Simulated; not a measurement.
**BH (triplet): correlated methods under varied settings**

What do other methods and options give for BH (triplet) at this geometry, and how long do they take?

The runs use an electronic-structure code, Gaussian basis; the settings change from run to run.

8 further runs of the same task are left out: 8 set aside as unsound or not needed.

## (1) The system

The geometry is a PBE0/def2-TZVP stationary point (not a proven minimum) of the parent state, kept for this charge and spin.

2 atoms, charge 0, spin multiplicity 3.

Atoms are counted from 1 here; the program's logs count them from 0.

Bond lengths: B1–H2 1.241 Å.

## (2) FCI/cc-pVDZ

in.yaml

```yaml
crystal:
  periodic: [false, false, false]
  atoms:
    - {symbol: B, position_ang: [0.000000, 0.000000, 0.000000]}
    - {symbol: H, position_ang: [0.000000, 0.000000, 1.241044]}
basis:
  gaussian: {orbitals: cc-pVDZ}
magnetization: {spin_polarized: false, initial_magnetization: 2}
correlation: {method: fci, electrons: outside_noble_gas}
```

Launch:

```
$ dft run in.yaml --threads 1 --pin off --events-out ev --progress --plain --max-ram 2393MiB
```

Output:

```text
Functional definition: HF
  name "HF"
  cite "Fock, Z. Phys. 61, 126 (1930) doi:10.1007/BF01340294"
  parent pbe
  exchange = exact_x
  correlation = 0
316 factors; integrals over basis functions are off by at most 1.0e-7 eV
mean field evaluation 1: about -682.1044 eV, gradient 7.3e0 eV
mean field evaluation 2: about -682.1046 eV, gradient 7.3e0 eV
mean field evaluation 4: about -683.2283 eV, gradient 1.2e0 eV
mean field evaluation 8: about -683.2635 eV, gradient 2.4e-4 eV
mean field evaluation 16: about -683.2635 eV, gradient 9.7e-5 eV
mean field -683.26349181 eV, -25.1094701913 hartree, gradient 8.2e-7 eV, S^2 2.000000; 2 other end points of the search recorded, 0 dependent functions left out
mean field evaluation 32: about -683.2937 eV, gradient 4.4e-1 eV
1 core orbitals not correlated: weight in the atoms' cores, before any rotation towards them, 1.000 or more for the frozen orbitals, at most 0.000 for the correlated occupied ones
reference -683.26349181 eV, -25.1094701913 hartree; 3, 1 occupied and 15, 17 virtual orbitals, 316 factors
state -684.83707895 eV, -25.1672984523 hartree
Total energy: -684.83707895 eV, -25.1672984523 hartree
```

It took 0.57 s on 1 thread of Arm Neoverse V1, shared host.

From the report: 5,840 determinants, symmetry B1.

## (3) CASCI(2,6)/6-31G

in.yaml

```yaml
crystal:
  periodic: [false, false, false]
  atoms:
    - {symbol: B, position_ang: [0.000000, 0.000000, 0.000000]}
    - {symbol: H, position_ang: [0.000000, 0.000000, 1.241044]}
basis:
  gaussian: {orbitals: 6-31G, fitting: {mean_field: def2-universal-jkfit}}
magnetization: {spin_polarized: false, initial_magnetization: 2}
correlation: {active_space: {window: {electrons: 2, orbitals: 6}, fixed_orbitals: true}}
scf: {lower_state_search: off}
```

The command is unchanged.

Output:

```text
Functional definition: HF
  name "HF"
  cite "Fock, Z. Phys. 61, 126 (1930) doi:10.1007/BF01340294"
  parent pbe
  exchange = exact_x
  correlation = 0
these checks for a lower state are left out or cut short: stability, starts, cluster_reference, orbital_swaps, neighbouring_geometries, increment
93 factors; integrals over basis functions are off by at most 6.4e-2 eV
mean field evaluation 1: about -681.9082 eV, gradient 7.2e0 eV
mean field evaluation 2: about -682.7755 eV, gradient 2.9e0 eV
mean field evaluation 4: about -682.9887 eV, gradient 1.3e-1 eV
mean field -682.98883681 eV, -25.0993768063 hartree, gradient 1.2e-6 eV, S^2 2.000000; 0 other end points of the search recorded, 0 dependent functions left out
reference -682.98883681 eV, -25.0993768063 hartree; 4, 2 occupied and 7, 9 virtual orbitals, 93 factors
state -683.01299564 eV, -25.1002646268 hartree
Total energy: -683.01299564 eV, -25.1002646268 hartree
Checks for a lower state left out: stability, starts, cluster_reference, orbital_swaps, neighbouring_geometries, increment
```

It took 0.06 s on 1 thread of Arm Neoverse V1, shared host.

From the report: 12 determinants; active occupations 1.00, 1.00, 0.00, 0.00, 0.00, 0.00.

## (4) CCSDT(Q)/B on UHF/def2-TZVP

in.yaml

```yaml
crystal:
  periodic: [false, false, false]
  atoms:
    - {symbol: B, position_ang: [0.000000, 0.000000, 0.000000]}
    - {symbol: H, position_ang: [0.000000, 0.000000, 1.241044]}
basis:
  gaussian: {orbitals: def2-TZVP}
magnetization: {spin_polarized: true, initial_magnetization: 2}
correlation: {method: ccsdt_q_b, electrons: all}
accuracy: high
```

Launched as before.

Output:

```text
Functional definition: HF
  name "HF"
  cite "Fock, Z. Phys. 61, 126 (1930) doi:10.1007/BF01340294"
  parent pbe
  exchange = exact_x
  correlation = 0
483 factors; integrals over basis functions are off by at most 3.3e-9 eV
mean field evaluation 1: about -682.4075 eV, gradient 7.0e0 eV
mean field evaluation 2: about -682.4088 eV, gradient 7.0e0 eV
mean field evaluation 4: about -683.3702 eV, gradient 1.3e0 eV
mean field evaluation 8: about -683.4247 eV, gradient 1.8e-3 eV
mean field evaluation 16: about -683.3682 eV, gradient 1.3e0 eV
mean field evaluation 32: about -683.1975 eV, gradient 3.2e0 eV
mean field -683.42468507 eV, -25.1153939345 hartree, gradient 2.0e-8 eV, S^2 2.002778; 2 other end points of the search recorded, 0 dependent functions left out
reference -683.42468507 eV, -25.1153939345 hartree; 4, 2 occupied and 33, 35 virtual orbitals, 483 factors
second order -1.72559005 eV of doubles, -0.00000000 eV of singles
cycle   1  -2.02623209 eV  change   -3.0e-1 eV  update   4.3e-2
cycle   2  -2.19442517 eV  change   -1.7e-1 eV  update   2.2e-2
cycle   3  -2.20768361 eV  change   -1.3e-2 eV  update   9.3e-3
cycle   4  -2.21423551 eV  change   -6.6e-3 eV  update   3.9e-3
cycle   5  -2.21411551 eV  change    1.2e-4 eV  update   1.3e-3
cycle   6  -2.21397237 eV  change    1.4e-4 eV  update   3.5e-4
cycle   7  -2.21417085 eV  change   -2.0e-4 eV  update   1.4e-4
cycle   8  -2.21415643 eV  change    1.4e-5 eV  update   5.6e-5
cycle   9  -2.21413434 eV  change    2.2e-5 eV  update   1.8e-5
cycle  10  -2.21414375 eV  change   -9.4e-6 eV  update   6.2e-6
cycle  11  -2.21414372 eV  change    3.2e-8 eV  update   2.2e-6
cycle  12  -2.21414307 eV  change    6.4e-7 eV  update   8.4e-7
cycle  13  -2.21414243 eV  change    6.4e-7 eV  update   2.5e-7
cycle  14  -2.21414250 eV  change   -7.4e-8 eV  update   8.8e-8
cycle  15  -2.21414257 eV  change   -7.0e-8 eV  update   3.0e-8
cycle  16  -2.21414258 eV  change   -1.5e-9 eV  update   1.3e-8
cycle  17  -2.21414258 eV  change   -7.4e-9 eV  update   1.1e-8
cycle  18  -2.21414259 eV  change   -5.0e-9 eV  update   4.6e-9
cycle  19  -2.21414259 eV  change   -2.3e-9 eV  update   1.9e-9
cycle  20  -2.21414259 eV  change  -5.9e-10 eV  update  7.4e-10
cycle  21  -2.21414259 eV  change  -4.9e-10 eV  update  2.9e-10
cycle  22  -2.21414259 eV  change  -3.1e-10 eV  update  1.0e-10
perturbative correction -0.00046765 eV, -0.0000171857 hartree
Total energy: -685.63929531 eV, -25.1967793597 hartree
```

Run time: 9 s. Hardware: 1 thread of Arm Neoverse V1, shared host.

From the report: ⟨S²⟩ of the determinant 2.003 (pure triplet: 2.00); correlation -2.2146 eV; T1 0.017; largest double amplitude 0.05.

## (5) CCSD(T) on UHF/def2-TZVP

in.yaml, as its differences from that of step 4:

```diff
@@ -8,3 +8,3 @@
 magnetization: {spin_polarized: true, initial_magnetization: 2}
-correlation: {method: ccsdt_q_b, electrons: all}
-accuracy: high
+correlation: {method: ccsd_t, electrons: all, diis_vectors: 1}
+output: {forces: true}
```

The command is unchanged.

Output:

```text
Functional definition: HF
  name "HF"
  cite "Fock, Z. Phys. 61, 126 (1930) doi:10.1007/BF01340294"
  parent pbe
  exchange = exact_x
  correlation = 0
242 factors; integrals over basis functions are off by at most 1.3e-3 eV
mean field evaluation 1: about -682.4075 eV, gradient 7.0e0 eV
mean field evaluation 2: about -682.4088 eV, gradient 7.0e0 eV
mean field evaluation 4: about -683.3702 eV, gradient 1.3e0 eV
mean field evaluation 8: about -683.4247 eV, gradient 1.8e-3 eV
mean field evaluation 16: about -683.4219 eV, gradient 2.1e-1 eV
mean field evaluation 32: about -683.4245 eV, gradient 8.9e-2 eV
mean field -683.42468441 eV, -25.1153939101 hartree, gradient 2.9e-6 eV, S^2 2.002778; 2 other end points of the search recorded, 0 dependent functions left out
reference -683.42468441 eV, -25.1153939101 hartree; 4, 2 occupied and 33, 35 virtual orbitals, 242 factors
second order -1.72558197 eV of doubles, -0.00000000 eV of singles
cycle   1  -2.02623619 eV  change   -3.0e-1 eV  update   4.1e-2
cycle   2  -2.14902857 eV  change   -1.2e-1 eV  update   1.9e-2
cycle   3  -2.16231547 eV  change   -1.3e-2 eV  update   8.2e-3
cycle   4  -2.16586938 eV  change   -3.6e-3 eV  update   4.2e-3
cycle   5  -2.16440873 eV  change    1.5e-3 eV  update   1.3e-3
cycle   6  -2.16342206 eV  change    9.9e-4 eV  update   5.7e-4
cycle   7  -2.16309541 eV  change    3.3e-4 eV  update   2.5e-4
cycle   8  -2.16286265 eV  change    2.3e-4 eV  update   1.5e-4
cycle   9  -2.16278218 eV  change    8.0e-5 eV  update   8.1e-5
cycle  10  -2.16273082 eV  change    5.1e-5 eV  update   4.8e-5
cycle  11  -2.16271957 eV  change    1.1e-5 eV  update   2.3e-5
cycle  12  -2.16271582 eV  change    3.7e-6 eV  update   1.3e-5
cycle  13  -2.16271669 eV  change   -8.7e-7 eV  update   6.7e-6
cycle  14  -2.16271858 eV  change   -1.9e-6 eV  update   3.9e-6
cycle  15  -2.16272002 eV  change   -1.4e-6 eV  update   2.1e-6
cycle  16  -2.16272138 eV  change   -1.4e-6 eV  update   1.3e-6
perturbative correction -0.03937597 eV, -0.0014470402 hartree
the calculation of the forces begins
Total energy: -685.62678176 eV, -25.1963194950 hartree
Atom 0 at     0.000000     0.000000     0.000000 Å, force     0.000000    -0.000000     0.988043 eV/Å
Atom 1 at     0.000000     0.000000     1.241044 Å, force     0.000000     0.000000    -0.988043 eV/Å
Dipole moment:    -0.000000    -0.000000     0.051465 e Å
```

Wall time 1.1 s (1 thread of Arm Neoverse V1, shared host).

From the report: ⟨S²⟩ of the determinant 2.003 (pure triplet: 2.00); correlation -2.2021 eV; T1 0.016; largest double amplitude 0.04.

## (6) CCSDT/STO-3G

in.yaml

```yaml
crystal:
  periodic: [false, false, false]
  atoms:
    - {symbol: B, position_ang: [0.000000, 0.000000, 0.000000]}
    - {symbol: H, position_ang: [0.000000, 0.000000, 1.241044]}
basis:
  gaussian: {orbitals: STO-3G}
magnetization: {spin_polarized: false, initial_magnetization: 2}
hamiltonian: {xc: {name: B3LYP}}
correlation: {method: ccsdt, electrons: outside_noble_gas}
scf: {lower_state_search: light}
```

Launched as before.

Output:

```text
Functional definition: B3LYP
  name "B3LYP"
  cite "Stephens, Devlin, Chabalowski & Frisch, J. Phys. Chem. 98, 11623 (1994) doi:10.1021/j100096a001"
  cite "Becke, Phys. Rev. A 38, 3098 (1988) doi:10.1103/PhysRevA.38.3098"
  cite "Lee, Yang & Parr, Phys. Rev. B 37, 785 (1988) doi:10.1103/PhysRevB.37.785"
  cite "Vosko, Wilk & Nusair, Can. J. Phys. 58, 1200 (1980) doi:10.1139/p80-159"
  parameter a0 = 0.2
  parameter ax = 0.72
  parameter ac = 0.81
  exchange = (1 - a0 - ax)*slater_x + ax*b88_x + a0*exact_x
  correlation = (1 - ac)*vwn_rpa_c + ac*lyp_c
77 factors; integrals over basis functions are off by at most 1.6e-8 eV
mean field evaluation 1: about -677.0170 eV, gradient 2.5e0 eV
mean field evaluation 2: about -677.0061 eV, gradient 2.4e0 eV
mean field evaluation 4: about -677.1793 eV, gradient 2.8e-1 eV
mean field evaluation 8: about -677.1799 eV, gradient 2.8e-5 eV
mean field -677.17987794 eV, -24.8859015051 hartree, gradient 2.0e-8 eV, S^2 2.000000; 0 other end points of the search recorded, 0 dependent functions left out
mean field evaluation 16: about -672.3641 eV, gradient 6.3e0 eV
1 core orbitals not correlated: weight in the atoms' cores, before any rotation towards them, 1.000 or more for the frozen orbitals, at most 0.000 for the correlated occupied ones
reference -673.35541925 eV, -24.7453552406 hartree; 3, 1 occupied and 2, 4 virtual orbitals, 77 factors
second order -0.38613570 eV of doubles, -0.01932823 eV of singles
cycle   1  -0.56111123 eV  change   -1.6e-1 eV  update   3.5e-2
cycle   2  -0.66799592 eV  change   -1.1e-1 eV  update   1.6e-2
cycle   3  -0.67616306 eV  change   -8.2e-3 eV  update   4.4e-3
cycle   4  -0.67881957 eV  change   -2.7e-3 eV  update   1.3e-3
cycle   5  -0.67795015 eV  change    8.7e-4 eV  update   3.4e-4
cycle   6  -0.67865530 eV  change   -7.1e-4 eV  update   9.4e-5
cycle   7  -0.67835457 eV  change    3.0e-4 eV  update   5.1e-5
cycle   8  -0.67839737 eV  change   -4.3e-5 eV  update   8.3e-6
cycle   9  -0.67838714 eV  change    1.0e-5 eV  update   1.2e-6
cycle  10  -0.67839247 eV  change   -5.3e-6 eV  update   6.7e-7
cycle  11  -0.67839170 eV  change    7.7e-7 eV  update   1.5e-7
cycle  12  -0.67839171 eV  change   -6.6e-9 eV  update   1.1e-8
Total energy: -674.03381095 eV, -24.7702856759 hartree
```

Run time: 0.57 s. Hardware: 1 thread of Arm Neoverse V1, shared host.

From the report: correlation -0.6784 eV; T1 0.012; largest double amplitude 0.07. The orbitals are Kohn-Sham ones, so correlation energy and T1 don't compare with those on Hartree-Fock orbitals.

## (7) CCSD/cc-pVTZ-DK

in.yaml

```yaml
crystal:
  periodic: [false, false, false]
  atoms:
    - {symbol: B, position_ang: [0.000000, 0.000000, 0.000000]}
    - {symbol: H, position_ang: [0.000000, 0.000000, 1.241044]}
basis:
  gaussian: {orbitals: cc-pVTZ-DK, point_charges: [{charge: -0.50, position_ang: [3.542, -0.755, 0.041]}]}
magnetization: {spin_polarized: false, initial_magnetization: 2}
hamiltonian: {xc: {name: r2SCAN}}
correlation: {method: ccsd, electrons: outside_noble_gas}
scf: {lower_state_search: off}
```

Same command.

Output:

```text
Functional definition: r2SCAN
  name "r2SCAN"
  cite "Furness, Kaplan, Ning, Perdew & Sun, J. Phys. Chem. Lett. 11, 8208 (2020) doi:10.1021/acs.jpclett.0c02405"
  cite "Furness, Kaplan, Ning, Perdew & Sun, J. Phys. Chem. Lett. 11, 9248 (2020) doi:10.1021/acs.jpclett.0c03077"
  parent r2scan
  parameter k0 = 0.174
  parameter k1 = 0.065
  parameter a1 = 4.9479
  exchange = r2scan_x(k0 = k0, k1 = k1, a1 = a1)
  correlation = r2scan_c
these checks for a lower state are left out or cut short: stability, starts, cluster_reference, orbital_swaps, neighbouring_geometries, increment
253 factors; integrals over basis functions are off by at most 9.2e-4 eV
mean field evaluation 1: about -686.7660 eV, gradient 7.2e0 eV
mean field evaluation 2: about -686.7620 eV, gradient 7.2e0 eV
mean field evaluation 4: about -687.0260 eV, gradient 7.2e-1 eV
mean field evaluation 8: about -687.0295 eV, gradient 1.8e-2 eV
mean field evaluation 16: about -687.0295 eV, gradient 2.4e-4 eV
mean field -687.02953615 eV, -25.2478697682 hartree, gradient 3.9e-6 eV, S^2 2.000000; 0 other end points of the search recorded, 0 dependent functions left out
1 core orbitals not correlated: weight in the atoms' cores, before any rotation towards them, 1.000 or more for the frozen orbitals, at most 0.000 for the correlated occupied ones
reference -683.58214643 eV, -25.1211805326 hartree; 3, 1 occupied and 40, 42 virtual orbitals, 253 factors
second order -1.43974148 eV of doubles, -0.06847788 eV of singles
cycle   1  -1.75573935 eV  change   -2.5e-1 eV  update   3.7e-2
cycle   2  -1.85178266 eV  change   -9.6e-2 eV  update   1.4e-2
cycle   3  -1.85969637 eV  change   -7.9e-3 eV  update   5.4e-3
cycle   4  -1.86092979 eV  change   -1.2e-3 eV  update   2.0e-3
cycle   5  -1.86072058 eV  change    2.1e-4 eV  update   6.2e-4
cycle   6  -1.86085084 eV  change   -1.3e-4 eV  update   1.8e-4
cycle   7  -1.86085571 eV  change   -4.9e-6 eV  update   6.4e-5
cycle   8  -1.86083987 eV  change    1.6e-5 eV  update   1.9e-5
cycle   9  -1.86084689 eV  change   -7.0e-6 eV  update   6.3e-6
cycle  10  -1.86084555 eV  change    1.3e-6 eV  update   3.2e-6
Total energy: -685.44299198 eV, -25.1895653451 hartree
Relativity: scalar
Checks for a lower state left out: stability, starts, cluster_reference, orbital_swaps, neighbouring_geometries, increment
```

It took 0.96 s on 1 thread of Arm Neoverse V1, shared host.

From the report: correlation -1.8608 eV; T1 0.014; largest double amplitude 0.05. The orbitals are Kohn-Sham ones, so correlation energy and T1 don't compare with those on Hartree-Fock orbitals.

## (8) The runs in one table

| level | correlated | functions | energy (eV) | time |
| --- | --- | --- | --- | --- |
| FCI/cc-pVDZ | outside noble gas | 19 | -684.8371 | 0.57 s |
| CASCI(2,6)/6-31G |  | 11 | -683.0130 | 0.06 s |
| CCSDT(Q)/B on UHF/def2-TZVP | all | 37 | -685.6393 | 9 s |
| CCSD(T) on UHF/def2-TZVP | all | 37 | -685.6268 | 1.1 s |
| CCSDT/STO-3G (on B3LYP orbitals) | outside noble gas | 6 | -674.0338 | 0.57 s |
| CCSD/cc-pVTZ-DK (beside a point charge, on r2SCAN orbitals) | outside noble gas | 44 | -685.4430 | 0.96 s |

## (9) What came out

| quantity | value |
| --- | --- |
| runs | 6 |
| quickest | CASCI(2,6)/6-31G, 0.06 s |
| slowest | CCSDT(Q)/B on UHF/def2-TZVP, 9 s |

In words: Total energies in different bases, with other cores or another treatment of relativity can't be set against each other. CCSDT(Q)/B on UHF/def2-TZVP took 150 times as long as CASCI(2,6)/6-31G; the jobs differ in more than the method.
